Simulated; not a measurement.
PbSe (rock salt, Fm-3m), the unnamed program at the PBE level (PAW), all energies at zero smearing, with the estimated change up to a 700 eV cutoff added, with one set of potentials and settings (totals compare only within such a set). Cell of 2 atoms (1 Se, 1 Pb): -17376.624 eV.

| element | reference phase | E (eV/atom) |
|---|---|---|
| Se | P3_121, 3 atoms in the cell | -5469.0798 |
| Pb | Fm-3m, 1 atoms in the cell | -11906.4191 |

Formation energy per atom, worked out: (-17376.624 − 1×(-5469.0798) − 1×(-11906.4191))/2 = -0.563 eV/atom (-54 kJ per mol of atoms), at 0 K, without zero-point energy or fitted corrections.

Measured, for comparison: ΔH_f (eV/atom) -0.52 [room temperature; 298 K; as given in Amanda Wang, Ryan Kingsbury, Matthew McDermott et al., Scientific Reports (2021), doi:10.1038/s41598-021-94550-5] against -0.56. The calculation is for a static lattice.

Symmetry was held in the PBE relaxation. The references are the lowest solids computed at this level, not always the standard phases. Spin–orbit coupling is left out wherever it is not named.

Potentials: the later of the program's two PAW sets.
